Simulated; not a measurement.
# SiN+ (singlet): one geometry, many settings, part 2 of 2

Gaussian basis; the settings change from run to run. Earlier steps stand in the parts before.

### 6 BCCD/6-31G*

in.yaml

```yaml
crystal:
  periodic: [false, false, false]
  atoms:
    - {symbol: Si, position_ang: [0.000000, 0.000000, 0.000000]}
    - {symbol: N, position_ang: [0.000000, 0.000000, 1.785400]}
basis:
  gaussian: {orbitals: "6-31G*"}
total_charge: 1
magnetization: {spin_polarized: true, initial_magnetization: 0}
hamiltonian: {xc: {name: r2SCAN}}
correlation: {method: bccd, electrons: outside_noble_gas, diis_vectors: 1}
output: {forces: true}
```

Started as:

```sh
> dft run in.yaml --threads 1 --pin off --events-out ev --progress --plain --max-ram 2393MiB
```

What it wrote:

```text
Functional definition: r2SCAN
  name "r2SCAN"
  cite "Furness, Kaplan, Ning, Perdew & Sun, J. Phys. Chem. Lett. 11, 8208 (2020) doi:10.1021/acs.jpclett.0c02405"
  cite "Furness, Kaplan, Ning, Perdew & Sun, J. Phys. Chem. Lett. 11, 9248 (2020) doi:10.1021/acs.jpclett.0c03077"
  parent r2scan
  parameter k0 = 0.174
  parameter k1 = 0.065
  parameter a1 = 4.9479
  exchange = r2scan_x(k0 = k0, k1 = k1, a1 = a1)
  correlation = r2scan_c
302 factors; integrals over basis functions are off by at most 8.7e-4 eV
mean field evaluation 1: about -9299.6594 eV, gradient 8.9e1 eV
mean field evaluation 2: about -9299.6554 eV, gradient 8.9e1 eV
mean field evaluation 4: about -9318.8820 eV, gradient 6.1e1 eV
mean field evaluation 8: about -9347.8411 eV, gradient 1.5e1 eV
mean field evaluation 16: about -9350.7524 eV, gradient 5.2e0 eV
mean field evaluation 32: about -9351.0914 eV, gradient 1.0e0 eV
mean field evaluation 64: about -9349.2566 eV, gradient 2.9e0 eV
mean field evaluation 96: about -9349.6849 eV, gradient 7.5e-5 eV
mean field evaluation 128: about -9351.1640 eV, gradient 2.5e-5 eV
mean field evaluation 160: about -9351.3189 eV, gradient 1.5e-1 eV
mean field evaluation 192: about -9351.1648 eV, gradient 1.0e-1 eV
mean field evaluation 224: about -9323.9694 eV, gradient 1.1e1 eV
mean field -9351.32084913 eV, -343.6547026528 hartree, gradient 3.5e-6 eV, S^2 1.004588; 14 other end points of the search recorded, 0 dependent functions left out
6 core orbitals not correlated: weight in the atoms' cores, before any rotation towards them, 1.000 or more for the frozen orbitals, at most 0.000 for the correlated occupied ones
reference -9331.33948297 eV, -342.9204009899 hartree; 4, 4 occupied and 24, 24 virtual orbitals, 302 factors
second order -4.43920095 eV of doubles, -0.22041561 eV of singles
cycle   1  -5.01344712 eV  change   -3.6e-1 eV  update   8.7e-2
cycle   2  -5.21915094 eV  change   -2.1e-1 eV  update   3.8e-2
cycle   3  -5.28178075 eV  change   -6.3e-2 eV  update   2.3e-2
cycle   4  -5.33598765 eV  change   -5.4e-2 eV  update   1.7e-2
cycle   5  -5.36394808 eV  change   -2.8e-2 eV  update   1.5e-2
cycle   6  -5.38659380 eV  change   -2.3e-2 eV  update   1.2e-2
cycle   7  -5.39553629 eV  change   -8.9e-3 eV  update   1.1e-2
cycle   8  -5.41122314 eV  change   -1.6e-2 eV  update   8.9e-3
cycle   9  -5.41600316 eV  change   -4.8e-3 eV  update   7.3e-3
cycle  10  -5.42516307 eV  change   -9.2e-3 eV  update   6.2e-3
cycle  11  -5.42861698 eV  change   -3.5e-3 eV  update   5.3e-3
cycle  12  -5.43619098 eV  change   -7.6e-3 eV  update   4.6e-3
cycle  13  -5.43974024 eV  change   -3.5e-3 eV  update   3.8e-3
cycle  14  -5.44557588 eV  change   -5.8e-3 eV  update   3.2e-3
cycle  15  -5.44730427 eV  change   -1.7e-3 eV  update   2.6e-3
cycle  16  -5.45063316 eV  change   -3.3e-3 eV  update   2.3e-3
cycle  17  -5.45206651 eV  change   -1.4e-3 eV  update   1.9e-3
cycle  18  -5.45502812 eV  change   -3.0e-3 eV  update   1.7e-3
cycle  19  -5.45627163 eV  change   -1.2e-3 eV  update   1.4e-3
cycle  20  -5.45824677 eV  change   -2.0e-3 eV  update   1.2e-3
cycle  21  -5.45883381 eV  change   -5.9e-4 eV  update   9.6e-4
cycle  22  -5.46005882 eV  change   -1.2e-3 eV  update   8.3e-4
cycle  23  -5.46063811 eV  change   -5.8e-4 eV  update   7.1e-4
cycle  24  -5.46175302 eV  change   -1.1e-3 eV  update   6.0e-4
cycle  25  -5.46215847 eV  change   -4.1e-4 eV  update   4.9e-4
cycle  26  -5.46281956 eV  change   -6.6e-4 eV  update   4.1e-4
cycle  27  -5.46303369 eV  change   -2.1e-4 eV  update   3.5e-4
cycle  28  -5.46350063 eV  change   -4.7e-4 eV  update   3.0e-4
cycle  29  -5.46372895 eV  change   -2.3e-4 eV  update   2.6e-4
cycle  30  -5.46413150 eV  change   -4.0e-4 eV  update   2.2e-4
cycle  31  -5.46425962 eV  change   -1.3e-4 eV  update   1.8e-4
cycle  32  -5.46448418 eV  change   -2.2e-4 eV  update   1.5e-4
cycle  33  -5.46456778 eV  change   -8.4e-5 eV  update   1.3e-4
cycle  34  -5.46474944 eV  change   -1.8e-4 eV  update   1.1e-4
cycle  35  -5.46483423 eV  change   -8.5e-5 eV  update   9.2e-5
cycle  36  -5.46497328 eV  change   -1.4e-4 eV  update   7.7e-5
cycle  37  -5.46501395 eV  change   -4.1e-5 eV  update   6.3e-5
cycle  38  -5.46509286 eV  change   -7.9e-5 eV  update   5.4e-5
cycle  39  -5.46512684 eV  change   -3.4e-5 eV  update   4.6e-5
cycle  40  -5.46519740 eV  change   -7.1e-5 eV  update   4.0e-5
cycle  41  -5.46522673 eV  change   -2.9e-5 eV  update   3.3e-5
cycle  42  -5.46527294 eV  change   -4.6e-5 eV  update   2.7e-5
cycle  43  -5.46528675 eV  change   -1.4e-5 eV  update   2.3e-5
cycle  44  -5.46531593 eV  change   -2.9e-5 eV  update   2.0e-5
cycle  45  -5.46532994 eV  change   -1.4e-5 eV  update   1.7e-5
cycle  46  -5.46535601 eV  change   -2.6e-5 eV  update   1.4e-5
cycle  47  -5.46536553 eV  change   -9.5e-6 eV  update   1.2e-5
cycle  48  -5.46538121 eV  change   -1.6e-5 eV  update   9.7e-6
cycle  49  -5.46538650 eV  change   -5.3e-6 eV  update   8.2e-6
cycle  50  -5.46539714 eV  change   -1.1e-5 eV  update   7.1e-6
cycle  51  -5.46540237 eV  change   -5.2e-6 eV  update   6.0e-6
cycle  52  -5.46541218 eV  change   -9.8e-6 eV  update   5.0e-6
cycle  53  -5.46541498 eV  change   -2.8e-6 eV  update   4.1e-6
cycle  54  -5.46542032 eV  change   -5.3e-6 eV  update   3.5e-6
cycle  55  -5.46542239 eV  change   -2.1e-6 eV  update   3.0e-6
cycle  56  -5.46542673 eV  change   -4.3e-6 eV  update   2.6e-6
cycle  57  -5.46542845 eV  change   -1.7e-6 eV  update   2.2e-6
cycle  58  -5.46543188 eV  change   -3.4e-6 eV  update   1.8e-6
cycle  59  -5.46543285 eV  change   -9.7e-7 eV  update   1.5e-6
cycle  60  -5.46543458 eV  change   -1.7e-6 eV  update   1.3e-6
cycle  61  -5.46543512 eV  change   -5.4e-7 eV  update   1.1e-6
cycle  62  -5.46543693 eV  change   -1.8e-6 eV  update   9.6e-7
cycle  63  -5.46543771 eV  change   -7.9e-7 eV  update   7.8e-7
cycle  64  -5.46543866 eV  change   -9.5e-7 eV  update   6.5e-7
cycle  65  -5.46543900 eV  change   -3.4e-7 eV  update   5.2e-7
cycle  66  -5.46543970 eV  change   -7.0e-7 eV  update   4.5e-7
cycle  67  -5.46543998 eV  change   -2.8e-7 eV  update   4.0e-7
cycle  68  -5.46544056 eV  change   -5.8e-7 eV  update   3.5e-7
cycle  69  -5.46544083 eV  change   -2.8e-7 eV  update   2.7e-7
cycle  70  -5.46544114 eV  change   -3.1e-7 eV  update   2.4e-7
cycle  71  -5.46544137 eV  change   -2.3e-7 eV  update   2.0e-7
cycle  72  -5.46544153 eV  change   -1.7e-7 eV  update   1.8e-7
cycle  73  -5.46544174 eV  change   -2.1e-7 eV  update   1.3e-7
cycle  74  -5.46544178 eV  change   -3.5e-8 eV  update   1.2e-7
cycle  75  -5.46544191 eV  change   -1.3e-7 eV  update   1.1e-7
cycle  76  -5.46544193 eV  change   -2.3e-8 eV  update   8.6e-8
cycle  77  -5.46544199 eV  change   -6.0e-8 eV  update   7.6e-8
cycle  78  -5.46544200 eV  change   -4.0e-9 eV  update   8.2e-8
cycle  79  -5.46544203 eV  change   -3.5e-8 eV  update   7.4e-8
cycle  80  -5.46544202 eV  change    7.6e-9 eV  update   8.8e-8
cycle   1  -5.46544219 eV  update   8.4e-8
cycle   2  -5.46544223 eV  change   -4.4e-8 eV  update   4.5e-8
cycle   3  -5.46544229 eV  change   -5.3e-8 eV  update   3.0e-8
cycle   4  -5.46544232 eV  change   -3.3e-8 eV  update   2.3e-8
WARN: the results are in doubt because among natural orbitals full CI differs from the method by +1.195 eV
the calculation of the forces begins
mean field evaluation 256: about -9351.3217 eV, gradient 1.6e-2 eV
Total energy: -9336.80492529 eV, -343.1212522905 hartree
Atom 0 at     0.000000     0.000000     0.000000 Å, force    -0.000000    -0.000000    -0.223534 eV/Å
Atom 1 at     0.000000     0.000000     1.785400 Å, force    -0.000000     0.000000     0.223534 eV/Å
Dipole moment:     0.000000    -0.000000    -0.581294 e Å
In doubt: among natural orbitals full CI differs from the method by +1.195 eV
```

Run time: 25 s. Hardware: 1 thread of Arm Neoverse V2, shared host.

From the report: ⟨S²⟩ of the determinant 1.005 (pure singlet: 0.00); correlation -5.4654 eV; largest double amplitude 0.13. The determinant of BCCD (⟨S²⟩ 1.00) is far from a pure spin state, so its energy mixes those of several spin states; that is harmless only where they are near-degenerate. Mind the lines of doubt at the end of the log.

### 7 CCSDT on UHF/6-31++G**

in.yaml

```yaml
crystal:
  periodic: [false, false, false]
  atoms:
    - {symbol: Si, position_ang: [0.000000, 0.000000, 0.000000]}
    - {symbol: N, position_ang: [0.000000, 0.000000, 1.785400]}
basis:
  gaussian: {orbitals: "6-31++G**"}
total_charge: 1
magnetization: {spin_polarized: true, initial_magnetization: 0}
correlation: {method: ccsdt, electrons: outside_noble_gas}
output: {forces: true}
```

Launched as before.

What it wrote:

```text
Functional definition: HF
  name "HF"
  cite "Fock, Z. Phys. 61, 126 (1930) doi:10.1007/BF01340294"
  parent pbe
  exchange = exact_x
  correlation = 0
633 factors; integrals over basis functions are off by at most 1.7e-7 eV
mean field evaluation 1: about -9307.2760 eV, gradient 5.8e1 eV
mean field evaluation 2: about -9307.3152 eV, gradient 5.8e1 eV
mean field evaluation 4: about -9325.9445 eV, gradient 1.3e1 eV
mean field evaluation 8: about -9327.9281 eV, gradient 4.4e-1 eV
mean field evaluation 16: about -9327.9440 eV, gradient 7.3e-7 eV
mean field evaluation 32: about -9331.5870 eV, gradient 1.0e0 eV
mean field evaluation 64: about -9331.7278 eV, gradient 7.7e-2 eV
mean field evaluation 96: about -9322.4776 eV, gradient 2.8e1 eV
mean field evaluation 128: about -9328.7714 eV, gradient 4.0e-6 eV
mean field evaluation 160: about -9330.7825 eV, gradient 1.1e-6 eV
mean field evaluation 192: about -9330.7825 eV, gradient 1.5e-2 eV
mean field evaluation 224: about -9331.5879 eV, gradient 9.2e-1 eV
mean field evaluation 256: about -9331.4977 eV, gradient 1.7e0 eV
mean field evaluation 288: about -9330.7816 eV, gradient 7.4e-2 eV
mean field evaluation 320: about -9328.7105 eV, gradient 2.1e0 eV
mean field evaluation 352: about -9330.7105 eV, gradient 1.0e0 eV
mean field evaluation 384: about -9316.9664 eV, gradient 1.8e1 eV
mean field evaluation 416: about -9330.7821 eV, gradient 2.2e-2 eV
mean field evaluation 448: about -9330.7825 eV, gradient 8.3e-3 eV
mean field evaluation 480: about -9329.1051 eV, gradient 1.1e1 eV
mean field evaluation 512: about -9315.9533 eV, gradient 2.2e1 eV
mean field evaluation 544: about -9330.0418 eV, gradient 5.9e-3 eV
mean field evaluation 576: about -9328.7679 eV, gradient 2.8e-1 eV
mean field evaluation 608: about -9322.1726 eV, gradient 8.2e0 eV
mean field evaluation 640: about -9330.0418 eV, gradient 1.2e-3 eV
mean field evaluation 672: about -9330.7481 eV, gradient 3.9e-1 eV
mean field evaluation 704: about -9328.7714 eV, gradient 2.4e-4 eV
mean field evaluation 736: about -9325.8078 eV, gradient 5.2e-4 eV
mean field evaluation 768: about -9326.7317 eV, gradient 9.8e0 eV
mean field evaluation 800: about -9326.4636 eV, gradient 3.2e-4 eV
mean field evaluation 832: about -9325.1193 eV, gradient 3.9e-1 eV
mean field evaluation 864: about -9326.0029 eV, gradient 1.2e0 eV
mean field evaluation 896: about -9322.7821 eV, gradient 3.0e-1 eV
mean field evaluation 928: about -9322.4096 eV, gradient 2.2e1 eV
mean field evaluation 960: about -9325.2448 eV, gradient 2.3e0 eV
mean field evaluation 992: about -9330.8735 eV, gradient 2.5e-1 eV
mean field evaluation 1024: about -9325.6891 eV, gradient 1.2e1 eV
mean field evaluation 1056: about -9330.8810 eV, gradient 3.4e-2 eV
mean field evaluation 1088: about -9324.7500 eV, gradient 1.4e1 eV
mean field evaluation 1120: about -9325.7148 eV, gradient 9.4e0 eV
mean field evaluation 1152: about -9330.8778 eV, gradient 1.1e-1 eV
mean field evaluation 1184: about -9330.8811 eV, gradient 3.7e-2 eV
mean field evaluation 1216: about -9331.7288 eV, gradient 1.3e-2 eV
mean field evaluation 1248: about -9331.7288 eV, gradient 3.7e-4 eV
mean field evaluation 1280: about -9330.8809 eV, gradient 1.3e-1 eV
mean field evaluation 1312: about -9330.0418 eV, gradient 1.4e-2 eV
mean field evaluation 1344: about -9329.9951 eV, gradient 6.4e-1 eV
mean field evaluation 1376: about -9330.3606 eV, gradient 2.1e0 eV
mean field evaluation 1408: about -9330.8810 eV, gradient 4.4e-2 eV
mean field evaluation 1440: about -9330.7825 eV, gradient 4.6e-4 eV
mean field evaluation 1472: about -9330.7066 eV, gradient 7.8e-1 eV
mean field evaluation 1504: about -9325.8078 eV, gradient 1.7e-3 eV
mean field evaluation 1536: about -9325.7959 eV, gradient 2.8e0 eV
mean field evaluation 1568: about -9328.9283 eV, gradient 2.8e0 eV
mean field evaluation 1600: about -9326.4636 eV, gradient 5.1e-4 eV
mean field -9331.72879417 eV, -342.9347079127 hartree, gradient 1.2e-6 eV, S^2 1.006344; 24 other end points of the search recorded, 0 dependent functions left out
determinant -9331.72879417 eV, -342.9347079127 hartree, with singles and doubles -9336.88508586 eV, -343.1241981373 hartree
determinant -9330.88116691 eV, -342.9035581856 hartree, with singles and doubles -9336.51470013 eV, -343.1105867128 hartree
determinant -9330.78249282 eV, -342.8999319797 hartree, with singles and doubles -9336.42639766 eV, -343.1073416568 hartree
determinant -9330.04181171 eV, -342.8727124510 hartree, with singles and doubles -9335.80814084 eV, -343.0846211378 hartree
determinant -9328.77139736 eV, -342.8260255844 hartree, with singles and doubles -9333.35979540 eV, -342.9946461024 hartree
determinant -9327.94396740 eV, -342.7956180943 hartree, with singles and doubles -9335.28243122 eV, -343.0653016657 hartree
determinant -9331.72879417 eV, -342.9347079127 hartree, with singles and doubles -9336.94475074 eV, -343.1263907813 hartree
determinant -9330.88116691 eV, -342.9035581856 hartree, with singles and doubles -9336.56243954 eV, -343.1123411038 hartree
determinant -9330.78249282 eV, -342.8999319797 hartree, with singles and doubles -9336.50538494 eV, -343.1102443858 hartree
6 core orbitals not correlated: weight in the atoms' cores, before any rotation towards them, 1.000 or more for the frozen orbitals, at most 0.000 for the correlated occupied ones
reference -9331.72879417 eV, -342.9347079127 hartree; 4, 4 occupied and 32, 32 virtual orbitals, 633 factors
second order -4.12802617 eV of doubles, -0.00000000 eV of singles
cycle   1  -4.72662318 eV  change   -6.0e-1 eV  update   9.1e-2
cycle   2  -5.07096662 eV  change   -3.4e-1 eV  update   4.7e-2
cycle   3  -5.28337818 eV  change   -2.1e-1 eV  update   3.5e-2
cycle   4  -5.30385042 eV  change   -2.0e-2 eV  update   2.2e-2
cycle   5  -5.32951124 eV  change   -2.6e-2 eV  update   2.0e-2
cycle   6  -5.38219329 eV  change   -5.3e-2 eV  update   1.9e-2
cycle   7  -5.45165932 eV  change   -6.9e-2 eV  update   1.8e-2
cycle   8  -5.65810158 eV  change   -2.1e-1 eV  update   1.7e-2
cycle   9  -5.82859386 eV  change   -1.7e-1 eV  update   1.1e-2
cycle  10  -5.78787021 eV  change    4.1e-2 eV  update   5.9e-3
cycle  11  -5.85989407 eV  change   -7.2e-2 eV  update   4.9e-3
cycle  12  -5.83243247 eV  change    2.7e-2 eV  update   2.2e-3
cycle  13  -5.84400239 eV  change   -1.2e-2 eV  update   1.8e-3
cycle  14  -5.85147832 eV  change   -7.5e-3 eV  update   7.1e-4
cycle  15  -5.84734622 eV  change    4.1e-3 eV  update   2.7e-4
cycle  16  -5.84946918 eV  change   -2.1e-3 eV  update   2.3e-4
cycle  17  -5.84964904 eV  change   -1.8e-4 eV  update   9.4e-5
cycle  18  -5.84991834 eV  change   -2.7e-4 eV  update   4.5e-5
cycle  19  -5.84993289 eV  change   -1.5e-5 eV  update   2.2e-5
cycle  20  -5.84994231 eV  change   -9.4e-6 eV  update   1.5e-5
cycle  21  -5.84994641 eV  change   -4.1e-6 eV  update   9.3e-6
cycle  22  -5.84994366 eV  change    2.7e-6 eV  update   4.4e-6
cycle  23  -5.84994165 eV  change    2.0e-6 eV  update   1.9e-6
cycle  24  -5.84993848 eV  change    3.2e-6 eV  update   1.2e-6
cycle  25  -5.84993678 eV  change    1.7e-6 eV  update   7.2e-7
cycle  26  -5.84993662 eV  change    1.6e-7 eV  update   4.4e-7
cycle  27  -5.84993664 eV  change   -2.1e-8 eV  update   3.0e-7
cycle  28  -5.84993669 eV  change   -5.1e-8 eV  update   2.0e-7
cycle  29  -5.84993679 eV  change   -9.6e-8 eV  update   1.2e-7
WARN: the results are in doubt because among natural orbitals full CI differs from the method by +1.472 eV
the calculation of the forces begins
Total energy: -9337.57873096 eV, -343.1496891245 hartree
Atom 0 at     0.000000     0.000000     0.000000 Å, force    -0.000000     0.000000    -0.504856 eV/Å
Atom 1 at     0.000000     0.000000     1.785400 Å, force     0.000000    -0.000000     0.504856 eV/Å
Dipole moment:    -0.000000    -0.000000    -0.591175 e Å
In doubt: among natural orbitals full CI differs from the method by +1.472 eV
```

Wall time 83 s (1 thread of Arm Neoverse V2, shared host); peak memory 0.55 GiB.

From the report: ⟨S²⟩ of the determinant 1.006 (pure singlet: 0.00); correlation -5.8499 eV; T1 0.019; largest double amplitude 0.45. The determinant of CCSDT (⟨S²⟩ 1.01) is far from a pure spin state, so its energy mixes those of several spin states; high orders of coupled cluster remove much of that, low ones don't. The program marks this result as in doubt; its last lines say why.

### 8 All runs side by side

 † marks a result that the program doubts.

```
                                         level         correlated  functions  energy (eV)   time
CASSCF(2,6)/6-31G* (lowest root of an average)                            34   -9331.1711  3.3 s
    NEVPT4(SD)(6,6)/cc-pVDZ (relativity set) †            valence         32   -9352.0970  2.4 s
                MRCISD+Q(relaxed)(2,2)/cc-pVDZ  outside noble gas         32   -9336.7493  1.4 s
                            CASCI(4,4)/cc-pVDZ                            32   -9330.8285  0.3 s
            BCCD/6-31G* (on r2SCAN orbitals) †  outside noble gas         34   -9336.8049   25 s
                      CCSDT on UHF/6-31++G** †  outside noble gas         42   -9337.5787   83 s
```

### 9 What came out

The summary covers parts 1 to 2.

```
quantity                           value
    runs                               6
quickest       CASCI(4,4)/cc-pVDZ, 0.3 s
 slowest  CCSDT on UHF/6-31++G** †, 83 s
```

What this shows: Total energies in different bases, with other cores or another treatment of relativity can't be set against each other. CCSDT on UHF/6-31++G** † took 275 times as long as CASCI(4,4)/cc-pVDZ; the jobs differ in more than the method.
